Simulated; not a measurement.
# Al₂H₂ (triplet): correlated methods under varied settings at a displaced geometry (v2)

Aim: run Al₂H₂ (triplet) at one geometry under a spread of methods and options, and see what each costs and gives.

The runs use an electronic-structure code, Gaussian basis; the settings change from run to run.

22 further runs of the same task are left out: 7 that didn't finish, 15 set aside as unsound or not needed.

### 1 What is computed

The geometry is a PBE0/def2-TZVP stationary point (not a proven minimum) with its atoms shifted at random (size 0.100 Å).

4 atoms, charge 0, spin multiplicity 3.

Atoms are counted from 1 here; the program's logs count them from 0.

Bond lengths: Al1–Al2 2.294 Å, Al1–H3 1.581 Å, Al2–H4 1.575 Å. Angles: Al2–Al1–H3 172.6°, Al1–Al2–H4 169.5°.

### 2 BCCD/cc-pVDZ

File in.yaml:

```yaml
crystal:
  periodic: [false, false, false]
  atoms:
    - {symbol: Al, position_ang: [0.064568, 0.023749, 1.140847]}
    - {symbol: Al, position_ang: [-0.100306, 0.032123, -1.147571]}
    - {symbol: H, position_ang: [-0.023685, -0.000301, 2.718804]}
    - {symbol: H, position_ang: [0.059423, -0.055571, -2.712080]}
basis:
  gaussian: {orbitals: cc-pVDZ}
magnetization: {spin_polarized: false, initial_magnetization: 2}
hamiltonian: {xc: {name: PBE}}
correlation: {method: bccd, electrons: valence, diis_vectors: 4}
scf: {omitted_lower_state_checks: [cluster_reference]}
```

The run is started by

```
> dft run in.yaml --threads 1 --pin off --events-out ev --progress --plain --max-ram 2393MiB
```

Standard output, cut to the lines that bear on the results:

```text
Functional definition: PBE
  name "PBE"
  cite "Perdew, Burke & Ernzerhof, Phys. Rev. Lett. 77, 3865 (1996) doi:10.1103/PhysRevLett.77.3865"
  parent pbe
[...]
448 factors; integrals over basis functions are off by at most 9.8e-4 eV
[...]
mean field -13216.13069807 eV, -485.6838449389 hartree, gradient 5.5e-6 eV, S^2 2.000000; 0 other end points of the search recorded, 0 dependent functions left out
10 core orbitals not correlated: weight in the atoms' cores, before any rotation towards them, 1.000 or more for the frozen orbitals, at most 0.000 for the correlated occupied ones
reference -13194.83427888 eV, -484.9012159688 hartree; 5, 3 occupied and 31, 33 virtual orbitals, 448 factors
second order -3.05223644 eV of doubles, -0.26059076 eV of singles
cycle   1  -3.82798598 eV  change   -5.2e-1 eV  update   6.0e-2
[...]
cycle  11  -4.01536057 eV  change   -3.7e-7 eV  update   7.6e-6
Total energy: -13198.84963944 eV, -485.0487777480 hartree
Checks for a lower state left out: cluster_reference
```

It took 1.8 s on 1 thread of Arm Neoverse V1, shared host.

From the report: correlation -4.0154 eV; largest double amplitude 0.07.

### 3 BCCD on UHF/def2-SVPD

File in.yaml:

```yaml
crystal:
  periodic: [false, false, false]
  atoms:
    - {symbol: Al, position_ang: [0.064568, 0.023749, 1.140847]}
    - {symbol: Al, position_ang: [-0.100306, 0.032123, -1.147571]}
    - {symbol: H, position_ang: [-0.023685, -0.000301, 2.718804]}
    - {symbol: H, position_ang: [0.059423, -0.055571, -2.712080]}
basis:
  gaussian: {orbitals: def2-SVPD}
magnetization: {spin_polarized: true, initial_magnetization: 2}
correlation: {method: bccd, electrons: valence}
scf: {lower_state_search: off}
```

Same command.

Standard output, cut to the lines that bear on the results:

```text
Functional definition: HF
  name "HF"
  cite "Fock, Z. Phys. 61, 126 (1930) doi:10.1007/BF01340294"
  parent pbe
[...]
582 factors; integrals over basis functions are off by at most 9.3e-4 eV
[...]
mean field -13191.14958857 eV, -484.7658060975 hartree, gradient 7.0e-6 eV, S^2 2.025875; 0 other end points of the search recorded, 0 dependent functions left out
10 core orbitals not correlated: weight in the atoms' cores, before any rotation towards them, 1.000 or more for the frozen orbitals, at most 0.000 for the correlated occupied ones
reference -13191.14958857 eV, -484.7658060975 hartree; 5, 3 occupied and 49, 51 virtual orbitals, 582 factors
second order -2.84923597 eV of doubles, -0.00000000 eV of singles
cycle   1  -3.44954264 eV  change   -6.0e-1 eV  update   7.3e-2
[...]
cycle  12  -3.69450186 eV  change   -6.2e-6 eV  update   5.4e-6
Total energy: -13194.84409043 eV, -484.9015765367 hartree
Checks for a lower state left out: stability, starts, cluster_reference, orbital_swaps, neighbouring_geometries, increment
```

It took 1.9 s on 1 thread of Arm Neoverse V1, shared host.

From the report: ⟨S²⟩ of the determinant 2.026 (pure triplet: 2.00); correlation -3.6945 eV; largest double amplitude 0.05.

### 4 CISD/def2-SVP

File in.yaml:

```yaml
crystal:
  periodic: [false, false, false]
  atoms:
    - {symbol: Al, position_ang: [0.064568, 0.023749, 1.140847]}
    - {symbol: Al, position_ang: [-0.100306, 0.032123, -1.147571]}
    - {symbol: H, position_ang: [-0.023685, -0.000301, 2.718804]}
    - {symbol: H, position_ang: [0.059423, -0.055571, -2.712080]}
basis:
  gaussian: {orbitals: def2-SVP}
magnetization: {spin_polarized: false, initial_magnetization: 2}
correlation: {active_space: {ras: {orbitals: [3, 2, 31], electrons: 8, max_holes: 2, max_particles: 2}, fixed_orbitals: true}}
accuracy: high
output: {forces: true}
```

The command is unchanged.

Standard output, cut to the lines that bear on the results:

```text
Functional definition: HF
  name "HF"
  cite "Fock, Z. Phys. 61, 126 (1930) doi:10.1007/BF01340294"
  parent pbe
[...]
783 factors; integrals over basis functions are off by at most 6.8e-9 eV
[...]
mean field -13190.92370216 eV, -484.7575049251 hartree, gradient 2.4e-8 eV, S^2 2.000000; 2 other end points of the search recorded, 0 dependent functions left out
reference -13190.92370216 eV, -484.7575049251 hartree; 15, 13 occupied and 31, 33 virtual orbitals, 783 factors
state -13194.31805902 eV, -484.8822452390 hartree
[...]
Total energy: -13194.31805902 eV, -484.8822452390 hartree
Atom 0 at     0.064568     0.023749     1.140847 Å, force     0.285523    -0.072819     0.364080 eV/Å
Atom 1 at    -0.100306     0.032123    -1.147571 Å, force    -0.250681     0.009785    -0.289383 eV/Å
Atom 2 at    -0.023685    -0.000301     2.718804 Å, force    -0.118799     0.047696    -0.176008 eV/Å
Atom 3 at     0.059423    -0.055571    -2.712080 Å, force     0.083957     0.015338     0.101311 eV/Å
Dipole moment:    -0.009648     0.015775     0.004394 e Å
```

Wall time 2.6 s (1 thread of Arm Neoverse V1, shared host).

From the report: 80,532 determinants.

### 5 HF/def2-mTZVP

File in.yaml:

```yaml
crystal:
  periodic: [false, false, false]
  atoms:
    - {symbol: Al, position_ang: [0.064568, 0.023749, 1.140847]}
    - {symbol: Al, position_ang: [-0.100306, 0.032123, -1.147571]}
    - {symbol: H, position_ang: [-0.023685, -0.000301, 2.718804]}
    - {symbol: H, position_ang: [0.059423, -0.055571, -2.712080]}
basis:
  gaussian: {orbitals: def2-mTZVP, point_charges: [{charge: 0.50, position_ang: [3.973, 0.897, 0.176]}]}
magnetization: {spin_polarized: false, initial_magnetization: 2}
hamiltonian: {xc: hf}
output: {orbitals: {seedname: orbitals}}
```

Same command.

Standard output:

```text
Functional definition: HF
  name "HF"
  cite "Fock, Z. Phys. 61, 126 (1930) doi:10.1007/BF01340294"
  parent pbe
  exchange = exact_x
  correlation = 0
458 factors; integrals over basis functions are off by at most 1.0e-3 eV
mean field evaluation 1: about -13194.1276 eV, gradient 9.0e0 eV
mean field evaluation 2: about -13194.3006 eV, gradient 9.6e0 eV
mean field evaluation 4: about -13195.1061 eV, gradient 7.7e-1 eV
mean field evaluation 8: about -13195.1193 eV, gradient 1.1e-1 eV
mean field evaluation 16: about -13194.7973 eV, gradient 2.1e0 eV
mean field evaluation 32: about -13194.9728 eV, gradient 1.3e0 eV
mean field -13195.11947203 eV, -484.9116966238 hartree, gradient 3.2e-5 eV, S^2 2.000000; 0 other end points of the search recorded, 0 dependent functions left out
reference -13195.11947203 eV, -484.9116966238 hartree; 15, 13 occupied and 35, 37 virtual orbitals, 458 factors
Total energy: -13195.11947203 eV, -484.9116966238 hartree
```

Wall time 0.39 s (1 thread of Arm Neoverse V1, shared host).

### 6 MP2 on ROHF/cc-pVDZ

Edit in.yaml of step 5 so:

```diff
@@ -8,5 +8,4 @@
 basis:
-  gaussian: {orbitals: def2-mTZVP, point_charges: [{charge: 0.50, position_ang: [3.973, 0.897, 0.176]}]}
+  gaussian: {orbitals: cc-pVDZ}
 magnetization: {spin_polarized: false, initial_magnetization: 2}
-hamiltonian: {xc: hf}
-output: {orbitals: {seedname: orbitals}}
+correlation: {method: mp2, electrons: outside_noble_gas}
```

The command is unchanged.

Standard output:

```text
Functional definition: HF
  name "HF"
  cite "Fock, Z. Phys. 61, 126 (1930) doi:10.1007/BF01340294"
  parent pbe
  exchange = exact_x
  correlation = 0
448 factors; integrals over basis functions are off by at most 9.8e-4 eV
mean field evaluation 1: about -13194.4759 eV, gradient 9.0e0 eV
mean field evaluation 2: about -13194.4782 eV, gradient 9.0e0 eV
mean field evaluation 4: about -13195.2956 eV, gradient 5.2e-1 eV
mean field evaluation 8: about -13195.2985 eV, gradient 6.9e-4 eV
mean field -13195.29853878 eV, -484.9182772055 hartree, gradient 1.4e-6 eV, S^2 2.000000; 0 other end points of the search recorded, 0 dependent functions left out
mean field evaluation 16: about -13195.3847 eV, gradient 2.8e-1 eV
10 core orbitals not correlated: weight in the atoms' cores, before any rotation towards them, 1.000 or more for the frozen orbitals, at most 0.000 for the correlated occupied ones
reference -13195.29853878 eV, -484.9182772055 hartree; 5, 3 occupied and 31, 33 virtual orbitals, 448 factors
second order -2.82284995 eV of doubles, -0.04112631 eV of singles
Total energy: -13198.16251504 eV, -485.0235263920 hartree
```

Run time: 0.48 s. Hardware: 1 thread of Arm Neoverse V1, shared host.

### 7 BCCD on ROHF/def2-SVPD

Edit in.yaml of step 6 so:

```diff
@@ -8,4 +8,4 @@
 basis:
-  gaussian: {orbitals: cc-pVDZ}
+  gaussian: {orbitals: def2-SVPD}
 magnetization: {spin_polarized: false, initial_magnetization: 2}
-correlation: {method: mp2, electrons: outside_noble_gas}
+correlation: {method: bccd, electrons: valence, diis_vectors: 4}
```

Same command.

Standard output, cut to the lines that bear on the results:

```text
Functional definition: HF
  name "HF"
  cite "Fock, Z. Phys. 61, 126 (1930) doi:10.1007/BF01340294"
  parent pbe
[...]
582 factors; integrals over basis functions are off by at most 9.3e-4 eV
[...]
mean field -13191.04547218 eV, -484.7619798908 hartree, gradient 2.2e-6 eV, S^2 2.000000; 0 other end points of the search recorded, 0 dependent functions left out
10 core orbitals not correlated: weight in the atoms' cores, before any rotation towards them, 1.000 or more for the frozen orbitals, at most 0.000 for the correlated occupied ones
reference -13191.04547218 eV, -484.7619798908 hartree; 5, 3 occupied and 49, 51 virtual orbitals, 582 factors
second order -2.92795717 eV of doubles, -0.04559366 eV of singles
cycle   1  -3.57374152 eV  change   -6.0e-1 eV  update   7.1e-2
[...]
cycle  11  -3.79851550 eV  change    1.0e-6 eV  update   9.7e-6
Total energy: -13194.84398768 eV, -484.9015727606 hartree
```

Run time: 3 s. Hardware: 1 thread of Arm Neoverse V1, shared host.

From the report: correlation -3.7985 eV; largest double amplitude 0.05.

### 8 CISD/cc-pVDZ

Edit in.yaml of step 7 so:

```diff
@@ -8,4 +8,6 @@
 basis:
-  gaussian: {orbitals: def2-SVPD}
+  gaussian: {orbitals: cc-pVDZ}
 magnetization: {spin_polarized: false, initial_magnetization: 2}
-correlation: {method: bccd, electrons: valence, diis_vectors: 4}
+correlation: {active_space: {ras: {orbitals: [3, 2, 31], electrons: 8, max_holes: 2, max_particles: 2}, fixed_orbitals: true}}
+scf: {lower_state_search: off}
+output: {forces: true}
```

Same command.

Standard output, cut to the lines that bear on the results:

```text
Functional definition: HF
  name "HF"
  cite "Fock, Z. Phys. 61, 126 (1930) doi:10.1007/BF01340294"
  parent pbe
[...]
448 factors; integrals over basis functions are off by at most 9.8e-4 eV
[...]
mean field -13195.29853878 eV, -484.9182772055 hartree, gradient 1.4e-6 eV, S^2 2.000000; 0 other end points of the search recorded, 0 dependent functions left out
reference -13195.29853878 eV, -484.9182772055 hartree; 15, 13 occupied and 31, 33 virtual orbitals, 448 factors
state -13198.77593217 eV, -485.0460690555 hartree
[...]
Total energy: -13198.77593217 eV, -485.0460690555 hartree
Atom 0 at     0.064568     0.023749     1.140847 Å, force     0.232261    -0.061945     0.526739 eV/Å
Atom 1 at    -0.100306     0.032123    -1.147571 Å, force    -0.200146     0.002084    -0.451848 eV/Å
Atom 2 at    -0.023685    -0.000301     2.718804 Å, force    -0.092332     0.043079    -0.065294 eV/Å
Atom 3 at     0.059423    -0.055571    -2.712080 Å, force     0.060217     0.016782    -0.009598 eV/Å
Dipole moment:    -0.009985     0.016202     0.004136 e Å
Checks for a lower state left out: starts, cluster_reference, orbital_swaps, neighbouring_geometries, increment
```

It took 2 s on 1 thread of Arm Neoverse V1, shared host.

From the report: 80,532 determinants.

### 9 NEVPT4(SD)(4,7)/STO-3G

File in.yaml:

```yaml
crystal:
  periodic: [false, false, false]
  atoms:
    - {symbol: Al, position_ang: [0.064568, 0.023749, 1.140847]}
    - {symbol: Al, position_ang: [-0.100306, 0.032123, -1.147571]}
    - {symbol: H, position_ang: [-0.023685, -0.000301, 2.718804]}
    - {symbol: H, position_ang: [0.059423, -0.055571, -2.712080]}
basis:
  gaussian: {orbitals: STO-3G}
magnetization: {spin_polarized: false, initial_magnetization: 2}
correlation: {method: fic_nevpt4_sd, electrons: outside_noble_gas, active_space: {window: {electrons: 4, orbitals: 7}}}
```

Launched as before.

Standard output:

```text
Functional definition: HF
  name "HF"
  cite "Fock, Z. Phys. 61, 126 (1930) doi:10.1007/BF01340294"
  parent pbe
  exchange = exact_x
  correlation = 0
209 factors; integrals over basis functions are off by at most 6.8e-5 eV
mean field evaluation 1: about -13031.0063 eV, gradient 1.1e1 eV
mean field evaluation 2: about -13031.0187 eV, gradient 1.1e1 eV
mean field evaluation 4: about -13032.1729 eV, gradient 1.3e0 eV
mean field evaluation 8: about -13032.3521 eV, gradient 2.5e-1 eV
mean field evaluation 16: about -13032.3742 eV, gradient 2.6e-6 eV
mean field evaluation 32: about -13031.9165 eV, gradient 3.0e0 eV
mean field -13032.37416209 eV, -478.9309167964 hartree, gradient 2.6e-6 eV, S^2 2.000000; 8 other end points of the search recorded, 0 dependent functions left out
reference -13032.37416209 eV, -478.9309167964 hartree; 15, 13 occupied and 5, 7 virtual orbitals, 209 factors
state -13033.65242109 eV, -478.9778919480 hartree
state -13033.65242109 eV, -478.9778919480 hartree; corrected -13034.81552081 eV, -479.0206350745 hartree
Total energy: -13034.81552081 eV, -479.0206350745 hartree
```

Run time: 1.2 s. Hardware: 1 thread of Arm Neoverse V1, shared host.

From the report: 441 determinants; active occupations 1.95, 0.96, 0.95, 0.05, 0.05, 0.03, 0.00.

### 10 CCSD on UHF/aug-cc-pVDZ

File in.yaml:

```yaml
crystal:
  periodic: [false, false, false]
  atoms:
    - {symbol: Al, position_ang: [0.064568, 0.023749, 1.140847]}
    - {symbol: Al, position_ang: [-0.100306, 0.032123, -1.147571]}
    - {symbol: H, position_ang: [-0.023685, -0.000301, 2.718804]}
    - {symbol: H, position_ang: [0.059423, -0.055571, -2.712080]}
basis:
  gaussian: {orbitals: aug-cc-pVDZ}
magnetization: {spin_polarized: true, initial_magnetization: 2}
correlation: {method: ccsd, electrons: outside_noble_gas}
output: {forces: true}
```

Launched as before.

Standard output, cut to the lines that bear on the results:

```text
Functional definition: HF
  name "HF"
  cite "Fock, Z. Phys. 61, 126 (1930) doi:10.1007/BF01340294"
  parent pbe
[...]
712 factors; integrals over basis functions are off by at most 8.2e-4 eV
[...]
mean field -13195.44549502 eV, -484.9236777476 hartree, gradient 2.3e-6 eV, S^2 2.022747; 0 other end points of the search recorded, 0 dependent functions left out
10 core orbitals not correlated: weight in the atoms' cores, before any rotation towards them, 1.000 or more for the frozen orbitals, at most 0.000 for the correlated occupied ones
reference -13195.44549502 eV, -484.9236777476 hartree; 5, 3 occupied and 57, 59 virtual orbitals, 712 factors
second order -2.84849375 eV of doubles, -0.00000000 eV of singles
cycle   1  -3.45079021 eV  change   -6.0e-1 eV  update   7.4e-2
[...]
cycle  14  -3.71922745 eV  change    1.5e-6 eV  update   6.7e-7
[...]
Total energy: -13199.16472247 eV, -485.0603568355 hartree
Atom 0 at     0.064568     0.023749     1.140847 Å, force     0.240454    -0.059413     0.570203 eV/Å
Atom 1 at    -0.100306     0.032123    -1.147571 Å, force    -0.213428     0.007381    -0.496654 eV/Å
Atom 2 at    -0.023685    -0.000301     2.718804 Å, force    -0.094106     0.040430     0.009632 eV/Å
Atom 3 at     0.059423    -0.055571    -2.712080 Å, force     0.067080     0.011601    -0.083181 eV/Å
Dipole moment:    -0.007775     0.012610     0.004048 e Å
```

Wall time 9.5 s (1 thread of Arm Neoverse V1, shared host); peak memory 0.31 GiB.

From the report: ⟨S²⟩ of the determinant 2.023 (pure triplet: 2.00); correlation -3.7192 eV; T1 0.021; largest double amplitude 0.04.

### 11 The runs in one table

Where basis and cores are those of an earlier UCCSDT(Q)/cc-pVDZ run (-13199.1621 eV), and the state is the same kind, the miss against it is given.

| level | correlated | functions | energy (eV) | from UCCSDT(Q) (meV) | time |
| --- | --- | --- | --- | --- | --- |
| BCCD/cc-pVDZ (on PBE orbitals) | valence | 46 | -13198.8496 | 312.5 | 1.8 s |
| BCCD on UHF/def2-SVPD | valence | 64 | -13194.8441 |  | 1.9 s |
| CISD/def2-SVP | outside noble gas | 46 | -13194.3181 |  | 2.6 s |
| HF/def2-mTZVP (beside a point charge) |  | 50 | -13195.1195 |  | 0.39 s |
| MP2 on ROHF/cc-pVDZ | outside noble gas | 46 | -13198.1625 | 999.6 | 0.48 s |
| BCCD on ROHF/def2-SVPD | valence | 64 | -13194.8440 |  | 3 s |
| CISD/cc-pVDZ | outside noble gas | 46 | -13198.7759 | 386.2 | 2 s |
| NEVPT4(SD)(4,7)/STO-3G | outside noble gas | 20 | -13034.8155 |  | 1.2 s |
| CCSD on UHF/aug-cc-pVDZ | outside noble gas | 72 | -13199.1647 |  | 9.5 s |

### 12 What came out

| quantity | value |
| --- | --- |
| runs | 9 |
| quickest | HF/def2-mTZVP (beside a point charge), 0.39 s |
| slowest | CCSD on UHF/aug-cc-pVDZ, 9.5 s |

**Reading.** Total energies in different bases, with other cores or another treatment of relativity can't be set against each other. CCSD on UHF/aug-cc-pVDZ took 24 times as long as HF/def2-mTZVP (beside a point charge); the jobs differ in more than the method. Among the correlated runs with a miss given, it spans +313 to +1000 meV. Cores frozen from Kohn-Sham orbitals shift the total energy.
